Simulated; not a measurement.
# C3H4OS: a spread of methods and bases

How do the results and run time of C3H4OS respond when the settings are drawn wide?

Computed with an electronic-structure code, Gaussian basis. Level: the settings change from run to run.

## Step 1: The geometry

An earlier PBE0-D4 in a triple-zeta def2 set relaxation fixed the geometry.

SMILES `C#CSCO`, 9 atoms, charge 0, spin multiplicity 1.

Atoms are counted from 1 here; the program's logs count them from 0.

Bond lengths: C1–C2 1.205 Å, C1–H6 1.064 Å, C2–S3 1.675 Å, S3–C4 1.828 Å, C4–O5 1.385 Å, C4–H7 1.089 Å, C4–H8 1.098 Å, O5–H9 0.962 Å. Angles: C2–C1–H6 179.7°, C1–C2–S3 177.5°, C2–S3–C4 101.0°, S3–C4–O5 115.1°, S3–C4–H7 108.4°, S3–C4–H8 102.8°, O5–C4–H7 107.5°, O5–C4–H8 113.4°, H7–C4–H8 109.5°, C4–O5–H9 109.0°.

## Step 2: B3LYP/cc-pVTZ-DK

Set apart from the defaults: D4 dispersion.

Input file in.yaml:

```yaml
crystal:
  periodic: [false, false, false]
  atoms:
    - {symbol: C, position_ang: [1.558664, 1.794840, -0.678963]}
    - {symbol: C, position_ang: [1.300840, 0.739107, -0.159204]}
    - {symbol: S, position_ang: [1.008102, -0.727172, 0.595240]}
    - {symbol: C, position_ang: [-0.699685, -1.069881, 0.041136]}
    - {symbol: O, position_ang: [-1.660408, -0.198007, 0.525563]}
    - {symbol: H, position_ang: [1.780490, 2.727752, -1.140379]}
    - {symbol: H, position_ang: [-0.726084, -1.014165, -1.045819]}
    - {symbol: H, position_ang: [-0.854028, -2.109229, 0.358436]}
    - {symbol: H, position_ang: [-1.619291, -0.189446, 1.486891]}
basis:
  gaussian: {orbitals: cc-pVTZ-DK}
hamiltonian: {xc: {name: B3LYP}, dispersion: d4}
output: {forces: true}
```

Run with:

```bash
$ dft run in.yaml --threads 2 --pin off --events-out ev --progress --plain --max-ram 4352MiB
```

Log (excerpt; [...] marks lines left out):

```text
Functional definition: B3LYP
  name "B3LYP"
  cite "Stephens, Devlin, Chabalowski & Frisch, J. Phys. Chem. 98, 11623 (1994) doi:10.1021/j100096a001"
  cite "Becke, Phys. Rev. A 38, 3098 (1988) doi:10.1103/PhysRevA.38.3098"
  cite "Lee, Yang & Parr, Phys. Rev. B 37, 785 (1988) doi:10.1103/PhysRevB.37.785"
  cite "Vosko, Wilk & Nusair, Can. J. Phys. 58, 1200 (1980) doi:10.1139/p80-159"
[...]
1188 factors; their error is unknown
[...]
mean field -16091.46538162 eV, -591.3504455874 hartree, gradient 2.6e-5 eV, S^2 0.000000; 0 other end points of the search recorded, 0 dependent functions left out
[...]
reference -16091.46562707 eV, -591.3504546078 hartree; 23, 23 occupied and 187, 187 virtual orbitals, 1188 factors
Total energy: -16091.76603718 eV, -591.3614944758 hartree
Relativity: scalar
Atom 0 at     1.558664     1.794840    -0.678963 Å, force     0.004519     0.016969    -0.015372 eV/Å
Atom 1 at     1.300840     0.739107    -0.159204 Å, force     0.115326     0.482236    -0.225999 eV/Å
Atom 2 at     1.008102    -0.727172     0.595240 Å, force     0.328122    -0.276560     0.294364 eV/Å
Atom 3 at    -0.699685    -1.069881     0.041136 Å, force    -0.149236    -0.386002    -0.291183 eV/Å
Atom 4 at    -1.660408    -0.198007     0.525563 Å, force    -0.234730     0.216512     0.055856 eV/Å
Atom 5 at     1.780490     2.727752    -1.140379 Å, force    -0.031699    -0.125464     0.063634 eV/Å
Atom 6 at    -0.726084    -1.014165    -1.045819 Å, force    -0.009819    -0.007447     0.080587 eV/Å
Atom 7 at    -0.854028    -2.109229     0.358436 Å, force     0.000585     0.064167    -0.034182 eV/Å
Atom 8 at    -1.619291    -0.189446     1.486891 Å, force    -0.023068     0.015588     0.072296 eV/Å
Dipole moment:    -0.132612    -0.158630     0.092617 e Å
```

Run time: 6 s. Hardware: 2 threads of Arm Neoverse V2, shared host; peak memory 0.49 GiB.

Largest force 0.545 eV/Å, dipole 1.09 D.

## Step 3: B2PLYP/def2-mTZVPP

Set apart from the defaults: charge +1, multiplicity 2, a point charge of 1.00 e beside it.

in.yaml: that of step 2 with these lines changed.

```diff
@@ -13,4 +13,6 @@
 basis:
-  gaussian: {orbitals: cc-pVTZ-DK}
-hamiltonian: {xc: {name: B3LYP}, dispersion: d4}
+  gaussian: {orbitals: def2-mTZVPP, point_charges: [{charge: 1.00, position_ang: [6.655, -0.248, 0.329]}]}
+total_charge: 1
+magnetization: {spin_polarized: true, initial_magnetization: 1}
+hamiltonian: {xc: {name: B2PLYP}}
 output: {forces: true}
```

Launched as before.

Log (excerpt; [...] marks lines left out):

```text
Functional definition: B2PLYP
  name "B2PLYP"
  cite "Grimme, J. Chem. Phys. 124, 034108 (2006) doi:10.1063/1.2148954"
  cite "Becke, Phys. Rev. A 38, 3098 (1988) doi:10.1103/PhysRevA.38.3098"
  cite "Lee, Yang & Parr, Phys. Rev. B 37, 785 (1988) doi:10.1103/PhysRevB.37.785"
[...]
1177 factors; integrals over basis functions are off by at most 1.3e-3 eV
[...]
mean field -16031.76327466 eV, -589.1564336244 hartree, gradient 4.6e-6 eV, S^2 0.787277; 2 other end points of the search recorded, 0 dependent functions left out
9 core orbitals not correlated: weight in the atoms' cores, before any rotation towards them, 1.000 or more for the frozen orbitals, at most 0.000 for the correlated occupied ones
reference -16031.76342363 eV, -589.1564390987 hartree; 14, 13 occupied and 105, 106 virtual orbitals, 1177 factors
second order -24.76598718 eV of doubles, -0.00000000 eV of singles
[...]
Total energy: -16038.45024017 eV, -589.4021750741 hartree
Atom 0 at     1.558664     1.794840    -0.678963 Å, force     0.323499     1.475173    -0.694142 eV/Å
Atom 1 at     1.300840     0.739107    -0.159204 Å, force    -0.445219    -2.382202     1.282101 eV/Å
Atom 2 at     1.008102    -0.727172     0.595240 Å, force     1.006320     1.271735    -0.296471 eV/Å
Atom 3 at    -0.699685    -1.069881     0.041136 Å, force    -1.974361    -0.770545    -0.454140 eV/Å
Atom 4 at    -1.660408    -0.198007     0.525563 Å, force     1.013299     0.123473    -0.181262 eV/Å
Atom 5 at     1.780490     2.727752    -1.140379 Å, force    -0.021378     0.232310    -0.131521 eV/Å
Atom 6 at    -0.726084    -1.014165    -1.045819 Å, force     0.196236    -0.000338    -0.035682 eV/Å
Atom 7 at    -0.854028    -2.109229     0.358436 Å, force     0.102950     0.090985     0.056798 eV/Å
Atom 8 at    -1.619291    -0.189446     1.486891 Å, force    -0.526537    -0.011299     0.433963 eV/Å
Dipole moment:     0.200838     0.097957    -0.042921 e Å
```

Wall time 17 s (2 threads of Arm Neoverse V2, shared host); peak memory 0.78 GiB.

Largest force 2.742 eV/Å, ⟨S²⟩ 0.787.

## Step 4: revPBE0/pcseg-2

This run has charge +1, multiplicity 2, atoms shaken by 0.15 Å, the search for lower states set to full.

Input file in.yaml:

```yaml
crystal:
  periodic: [false, false, false]
  atoms:
    - {symbol: C, position_ang: [1.467875, 1.684902, -0.411520]}
    - {symbol: C, position_ang: [1.232407, 0.548039, -0.262174]}
    - {symbol: S, position_ang: [0.789156, -0.734942, 0.729539]}
    - {symbol: C, position_ang: [-0.670249, -0.864475, -0.033144]}
    - {symbol: O, position_ang: [-1.489495, -0.367281, 0.651487]}
    - {symbol: H, position_ang: [1.839784, 2.573983, -1.128796]}
    - {symbol: H, position_ang: [-0.746012, -0.998722, -1.055530]}
    - {symbol: H, position_ang: [-1.073859, -2.138516, 0.299047]}
    - {symbol: H, position_ang: [-1.486172, -0.399570, 1.636578]}
basis:
  gaussian: {orbitals: pcseg-2}
total_charge: 1
magnetization: {spin_polarized: true, initial_magnetization: 1}
hamiltonian: {xc: {name: revPBE0}}
scf: {lower_state_search: full}
output: {forces: true}
```

Same command.

Log (excerpt; [...] marks lines left out):

```text
Functional definition: revPBE0
  name "revPBE0"
  cite "Zhang & Yang, Phys. Rev. Lett. 80, 890 (1998) doi:10.1103/PhysRevLett.80.890"
  cite "Adamo & Barone, J. Chem. Phys. 110, 6158 (1999) doi:10.1063/1.478522"
  cite "Perdew, Burke & Ernzerhof, Phys. Rev. Lett. 77, 3865 (1996) doi:10.1103/PhysRevLett.77.3865"
[...]
1121 factors; their error is unknown
[...]
mean field -16041.23232101 eV, -589.5044146594 hartree, gradient 2.2e-5 eV, S^2 0.767211; 7 other end points of the search recorded, 0 dependent functions left out
[...]
reference -16041.23236253 eV, -589.5044161852 hartree; 23, 22 occupied and 187, 188 virtual orbitals, 1121 factors
Total energy: -16041.23236253 eV, -589.5044161852 hartree
Atom 0 at     1.467875     1.684902    -0.411520 Å, force     2.663329     7.855488    -4.830719 eV/Å
Atom 1 at     1.232407     0.548039    -0.262174 Å, force    -0.632320    -5.850004     2.938483 eV/Å
Atom 2 at     0.789156    -0.734942     0.729539 Å, force     5.296169     0.323669    -0.147672 eV/Å
Atom 3 at    -0.670249    -0.864475    -0.033144 Å, force     3.594879    -9.377969    -2.334825 eV/Å
Atom 4 at    -1.489495    -0.367281     0.651487 Å, force   -11.661269     7.338842     6.550392 eV/Å
Atom 5 at     1.839784     2.573983    -1.128796 Å, force    -1.141817    -2.021618     2.616599 eV/Å
Atom 6 at    -0.746012    -0.998722    -1.055530 Å, force    -0.332776     0.801639    -2.339717 eV/Å
Atom 7 at    -1.073859    -2.138516     0.299047 Å, force     1.950504     0.749620    -1.345819 eV/Å
Atom 8 at    -1.486172    -0.399570     1.636578 Å, force     0.263301     0.180334    -1.106723 eV/Å
Dipole moment:    -0.086464     0.013837     0.041145 e Å
```

Run time: 34 s. Hardware: 2 threads of Arm Neoverse V2, shared host; peak memory 0.72 GiB.

Largest force 15.256 eV/Å, ⟨S²⟩ 0.767.

## Step 5: RPA/def2-mTZVPP

This run has multiplicity 3, correlated electrons set to outside_noble_gas, high accuracy.

Input file in.yaml:

```yaml
crystal:
  periodic: [false, false, false]
  atoms:
    - {symbol: C, position_ang: [1.558664, 1.794840, -0.678963]}
    - {symbol: C, position_ang: [1.300840, 0.739107, -0.159204]}
    - {symbol: S, position_ang: [1.008102, -0.727172, 0.595240]}
    - {symbol: C, position_ang: [-0.699685, -1.069881, 0.041136]}
    - {symbol: O, position_ang: [-1.660408, -0.198007, 0.525563]}
    - {symbol: H, position_ang: [1.780490, 2.727752, -1.140379]}
    - {symbol: H, position_ang: [-0.726084, -1.014165, -1.045819]}
    - {symbol: H, position_ang: [-0.854028, -2.109229, 0.358436]}
    - {symbol: H, position_ang: [-1.619291, -0.189446, 1.486891]}
basis:
  gaussian: {orbitals: def2-mTZVPP}
magnetization: {spin_polarized: true, initial_magnetization: 2}
hamiltonian: {xc: {name: HF}}
correlation: {method: rpa, electrons: outside_noble_gas}
accuracy: high
```

Same command.

Log (excerpt; [...] marks lines left out):

```text
Functional definition: HF
  name "HF"
  cite "Fock, Z. Phys. 61, 126 (1930) doi:10.1007/BF01340294"
  parent pbe
[...]
2612 factors; integrals over basis functions are off by at most 5.4e-9 eV
[...]
mean field -16004.19058409 eV, -588.1431559355 hartree, gradient 2.4e-8 eV, S^2 2.033021; 7 other end points of the search recorded, 0 dependent functions left out
9 core orbitals not correlated: weight in the atoms' cores, before any rotation towards them, 1.000 or more for the frozen orbitals, at most 0.000 for the correlated occupied ones
reference -16004.19058409 eV, -588.1431559355 hartree; 15, 13 occupied and 104, 106 virtual orbitals, 2612 factors
Total energy: -16026.56838077 eV, -588.9655247951 hartree
```

Wall time 24 s (2 threads of Arm Neoverse V2, shared host); peak memory 0.7 GiB.

⟨S²⟩ 2.033.

## Step 6: SPW92/cc-pVTZ

Set apart from the defaults: atoms shaken by 0.03 Å.

Input file in.yaml:

```yaml
crystal:
  periodic: [false, false, false]
  atoms:
    - {symbol: C, position_ang: [1.557226, 1.807429, -0.750171]}
    - {symbol: C, position_ang: [1.280628, 0.753729, -0.143102]}
    - {symbol: S, position_ang: [1.031444, -0.739124, 0.562884]}
    - {symbol: C, position_ang: [-0.729050, -1.077664, 0.050888]}
    - {symbol: O, position_ang: [-1.669846, -0.171470, 0.538030]}
    - {symbol: H, position_ang: [1.741642, 2.704188, -1.153360]}
    - {symbol: H, position_ang: [-0.726091, -1.043104, -1.041698]}
    - {symbol: H, position_ang: [-0.870640, -2.130023, 0.373979]}
    - {symbol: H, position_ang: [-1.625828, -0.158840, 1.484079]}
basis:
  gaussian: {orbitals: cc-pVTZ}
hamiltonian: {xc: {name: SPW92}}
```

Same command.

Log:

```text
Functional definition: SPW92
  name "SPW92"
  cite "Dirac, Proc. Camb. Phil. Soc. 26, 376 (1930) doi:10.1017/S0305004100016108"
  cite "Slater, Phys. Rev. 81, 385 (1951) doi:10.1103/PhysRev.81.385"
  cite "Perdew & Wang, Phys. Rev. B 45, 13244 (1992) doi:10.1103/PhysRevB.45.13244"
  exchange = slater_x
  correlation = pw_c
1167 factors; their error is unknown
mean field evaluation 1: about -15962.7021 eV, gradient 8.2e1 eV
mean field evaluation 2: about -15905.9667 eV, gradient 1.7e2 eV
mean field evaluation 4: about -15973.8152 eV, gradient 3.7e1 eV
mean field evaluation 8: about -15977.1703 eV, gradient 2.2e-1 eV
mean field evaluation 16: about -15977.1386 eV, gradient 4.9e-4 eV
mean field -15977.13864094 eV, -587.1490153611 hartree, gradient 4.4e-5 eV, S^2 0.000000; 0 other end points of the search recorded, 0 dependent functions left out
reference -15977.13867474 eV, -587.1490166030 hartree; 23, 23 occupied and 187, 187 virtual orbitals, 1167 factors
Total energy: -15977.13867474 eV, -587.1490166030 hartree
```

Run time: 1.4 s. Hardware: 2 threads of Arm Neoverse V2, shared host.

## Step 7: LC-wPBE/def2-SVPD

This run has coordinates scaled by 0.96.

Input file in.yaml:

```yaml
crystal:
  periodic: [false, false, false]
  atoms:
    - {symbol: C, position_ang: [1.496318, 1.723047, -0.651805]}
    - {symbol: C, position_ang: [1.248806, 0.709543, -0.152836]}
    - {symbol: S, position_ang: [0.967778, -0.698085, 0.571430]}
    - {symbol: C, position_ang: [-0.671698, -1.027086, 0.039490]}
    - {symbol: O, position_ang: [-1.593991, -0.190086, 0.504540]}
    - {symbol: H, position_ang: [1.709270, 2.618642, -1.094763]}
    - {symbol: H, position_ang: [-0.697041, -0.973599, -1.003986]}
    - {symbol: H, position_ang: [-0.819867, -2.024860, 0.344098]}
    - {symbol: H, position_ang: [-1.554520, -0.181868, 1.427416]}
basis:
  gaussian: {orbitals: def2-SVPD}
hamiltonian: {xc: {name: LC-wPBE}}
output: {forces: true}
```

Launched as before.

Log (excerpt; [...] marks lines left out):

```text
Functional definition: LC-wPBE
  name "LC-wPBE"
  cite "Vydrov & Scuseria, J. Chem. Phys. 125, 234109 (2006) doi:10.1063/1.2409292"
  cite "Heyd & Scuseria, J. Chem. Phys. 120, 7274 (2004) doi:10.1063/1.1668634"
  cite "Ernzerhof & Perdew, J. Chem. Phys. 109, 3313 (1998) doi:10.1063/1.476928"
  cite "Perdew, Burke & Ernzerhof, Phys. Rev. Lett. 77, 3865 (1996) doi:10.1103/PhysRevLett.77.3865"
  parent pbe
[...]
1218 factors; their error is unknown
573 factors; integrals over basis functions are off by at most 3.6e-5 eV
[...]
mean field -16041.97315790 eV, -589.5316399128 hartree, gradient 5.8e-5 eV, S^2 0.000000; 0 other end points of the search recorded, 0 dependent functions left out
[...]
reference -16041.97315791 eV, -589.5316399131 hartree; 23, 23 occupied and 119, 119 virtual orbitals, 1218 factors
Total energy: -16041.97315791 eV, -589.5316399131 hartree
Atom 0 at     1.496318     1.723047    -0.651805 Å, force     0.854235     3.633400    -1.816695 eV/Å
Atom 1 at     1.248806     0.709543    -0.152836 Å, force    -0.647836    -2.735999     1.367185 eV/Å
Atom 2 at     0.967778    -0.698085     0.571430 Å, force     0.977012    -2.557382     1.953453 eV/Å
Atom 3 at    -0.671698    -1.027086     0.039490 Å, force     0.806121    -0.295792    -0.102357 eV/Å
Atom 4 at    -1.593991    -0.190086     0.504540 Å, force    -1.954653     1.613215    -1.097643 eV/Å
Atom 5 at     1.709270     2.618642    -1.094763 Å, force     0.509748     2.100923    -1.030781 eV/Å
Atom 6 at    -0.697041    -0.973599    -1.003986 Å, force    -0.039510    -0.084228    -2.105686 eV/Å
Atom 7 at    -0.819867    -2.024860     0.344098 Å, force    -0.374458    -1.899400     0.424494 eV/Å
Atom 8 at    -1.554520    -0.181868     1.427416 Å, force    -0.130658     0.225264     2.408030 eV/Å
Dipole moment:    -0.105250    -0.118612     0.064421 e Å
```

Run time: 2.9 s. Hardware: 2 threads of Arm Neoverse V2, shared host.

Largest force 4.151 eV/Å, dipole 0.82 D.

## Step 8: CCSD/def2-SVP

This run has a grid of angular degree 23, high accuracy.

Input file in.yaml:

```yaml
crystal:
  periodic: [false, false, false]
  atoms:
    - {symbol: C, position_ang: [1.558664, 1.794840, -0.678963]}
    - {symbol: C, position_ang: [1.300840, 0.739107, -0.159204]}
    - {symbol: S, position_ang: [1.008102, -0.727172, 0.595240]}
    - {symbol: C, position_ang: [-0.699685, -1.069881, 0.041136]}
    - {symbol: O, position_ang: [-1.660408, -0.198007, 0.525563]}
    - {symbol: H, position_ang: [1.780490, 2.727752, -1.140379]}
    - {symbol: H, position_ang: [-0.726084, -1.014165, -1.045819]}
    - {symbol: H, position_ang: [-0.854028, -2.109229, 0.358436]}
    - {symbol: H, position_ang: [-1.619291, -0.189446, 1.486891]}
basis:
  gaussian: {orbitals: def2-SVP, final_grid: {core_spheres: 8, valence_spheres: 7, degree: 23}}
hamiltonian: {xc: {name: HF}}
correlation: {method: ccsd}
accuracy: high
```

Same command.

Log (excerpt; [...] marks lines left out):

```text
Functional definition: HF
  name "HF"
  cite "Fock, Z. Phys. 61, 126 (1930) doi:10.1007/BF01340294"
  parent pbe
[...]
2115 factors; integrals over basis functions are off by at most 1.2e-8 eV
[...]
mean field -15999.25073002 eV, -587.9616196466 hartree, gradient 1.6e-8 eV, S^2 0.000000; 0 other end points of the search recorded, 0 dependent functions left out
9 core orbitals not correlated: weight in the atoms' cores, before any rotation towards them, 1.000 or more for the frozen orbitals, at most 0.000 for the correlated occupied ones
reference -15999.25073002 eV, -587.9616196466 hartree; 14, 14 occupied and 71, 71 virtual orbitals, 2115 factors
second order -19.18564933 eV of doubles, -0.00000000 eV of singles
cycle   1  -19.55197805 eV  change   -3.7e-1 eV  update   1.1e-1
[...]
cycle  23  -20.23111298 eV  change  -1.3e-10 eV  update   1.2e-9
Total energy: -16019.48184300 eV, -588.7050993355 hartree
```

Wall time 13 s (2 threads of Arm Neoverse V2, shared host); peak memory 0.6 GiB.

T1 0.012.

## Step 9: PBE0-DH/6-31++G**

This run has multiplicity 3.

in.yaml: that of step 8 with these lines changed.

```diff
@@ -13,5 +13,4 @@
 basis:
-  gaussian: {orbitals: def2-SVP, final_grid: {core_spheres: 8, valence_spheres: 7, degree: 23}}
-hamiltonian: {xc: {name: HF}}
-correlation: {method: ccsd}
-accuracy: high
+  gaussian: {orbitals: "6-31++G**"}
+magnetization: {spin_polarized: true, initial_magnetization: 2}
+hamiltonian: {xc: {name: PBE0-DH}}
```

Launched as before.

Log (excerpt; [...] marks lines left out):

```text
Functional definition: PBE0-DH
  name "PBE0-DH"
  cite "Brémond & Adamo, J. Chem. Phys. 135, 024106 (2011) doi:10.1063/1.3604569"
  cite "Perdew, Burke & Ernzerhof, Phys. Rev. Lett. 77, 3865 (1996) doi:10.1103/PhysRevLett.77.3865"
[...]
1096 factors; integrals over basis functions are off by at most 1.4e-3 eV
[...]
mean field -16037.24168185 eV, -589.3577613750 hartree, gradient 8.1e-6 eV, S^2 2.039334; 8 other end points of the search recorded, 0 dependent functions left out
9 core orbitals not correlated: weight in the atoms' cores, before any rotation towards them, 1.000 or more for the frozen orbitals, at most 0.000 for the correlated occupied ones
reference -16037.24172020 eV, -589.3577627844 hartree; 15, 13 occupied and 99, 101 virtual orbitals, 1096 factors
second order -24.13004686 eV of doubles, -0.00000000 eV of singles
Total energy: -16040.25797606 eV, -589.4686081427 hartree
```

It took 21 s on 2 threads of Arm Neoverse V2, shared host.

⟨S²⟩ 2.039.

## Step 10: B3LYP/aug-pcseg-2

Options: atoms shaken by 0.08 Å, D3(BJ) with three-body dispersion.

Input file in.yaml:

```yaml
crystal:
  periodic: [false, false, false]
  atoms:
    - {symbol: C, position_ang: [1.439150, 1.794307, -0.487168]}
    - {symbol: C, position_ang: [1.152610, 0.933849, -0.163377]}
    - {symbol: S, position_ang: [1.059824, -0.649529, 0.503675]}
    - {symbol: C, position_ang: [-0.681341, -1.056943, -0.001342]}
    - {symbol: O, position_ang: [-1.689316, -0.103013, 0.535462]}
    - {symbol: H, position_ang: [1.902577, 2.662500, -1.163105]}
    - {symbol: H, position_ang: [-0.722410, -0.975212, -1.108798]}
    - {symbol: H, position_ang: [-0.844218, -1.947954, 0.241680]}
    - {symbol: H, position_ang: [-1.717397, -0.070548, 1.500833]}
basis:
  gaussian: {orbitals: aug-pcseg-2}
hamiltonian: {xc: {name: B3LYP}, dispersion: d3bjatm}
```

The command is unchanged.

Log (excerpt; [...] marks lines left out):

```text
Functional definition: B3LYP
  name "B3LYP"
  cite "Stephens, Devlin, Chabalowski & Frisch, J. Phys. Chem. 98, 11623 (1994) doi:10.1021/j100096a001"
  cite "Becke, Phys. Rev. A 38, 3098 (1988) doi:10.1103/PhysRevA.38.3098"
  cite "Lee, Yang & Parr, Phys. Rev. B 37, 785 (1988) doi:10.1103/PhysRevB.37.785"
  cite "Vosko, Wilk & Nusair, Can. J. Phys. 58, 1200 (1980) doi:10.1139/p80-159"
[...]
1378 factors; their error is unknown
[...]
mean field -16053.48649020 eV, -589.9547470710 hartree, gradient 2.8e-5 eV, S^2 0.000000; 0 other end points of the search recorded, 0 dependent functions left out
reference -16053.48679913 eV, -589.9547584237 hartree; 23, 23 occupied and 303, 303 virtual orbitals, 1378 factors
Total energy: -16053.82775356 eV, -589.9672882680 hartree
```

Run time: 9 s. Hardware: 2 threads of Arm Neoverse V2, shared host; peak memory 0.71 GiB.

## Step 11: The runs in one table

```tsv
level	charge	multiplicity	geometry	functions	energy (eV)	time
B3LYP/cc-pVTZ-DK	0	1	relaxed	210	-16091.766	6 s
B2PLYP/def2-mTZVPP	1	2	relaxed, point charge	128	-16038.450	17 s
revPBE0/pcseg-2	1	2	shaken	210	-16041.232	34 s
RPA/def2-mTZVPP	0	3	relaxed	128	-16026.568	24 s
SPW92/cc-pVTZ	0	1	shaken	210	-15977.139	1.4 s
LC-wPBE/def2-SVPD	0	1	scaled	142	-16041.973	2.9 s
CCSD/def2-SVP	0	1	relaxed	94	-16019.482	13 s
PBE0-DH/6-31++G**	0	3	relaxed	123	-16040.258	21 s
B3LYP/aug-pcseg-2	0	1	shaken	326	-16053.828	9 s
```

## Step 12: Results

| quantity | value |
| --- | --- |
| runs | 9 |
| quickest | SPW92/cc-pVTZ, 1.4 s |
| slowest | revPBE0/pcseg-2, 34 s |
| spread of total energies, same state and geometry | 72.3 eV |

revPBE0/pcseg-2 took 24 times as long as SPW92/cc-pVTZ. The jobs differ in tasks and options as well as level. The totals spread over 72 eV; they can't be compared across methods or bases. Some of these runs are scalar-relativistic and others not, which shifts the totals of all-electron atoms past neon by eV; core potentials, where a basis has them, take the core out of the total altogether. At the PBE0-D4/def2-TZVP geometry and in the same state, runs without warnings or point charges leave forces up to 0.54 eV/Å (B3LYP/cc-pVTZ-DK), against 4.2 eV/Å where the atoms were moved.
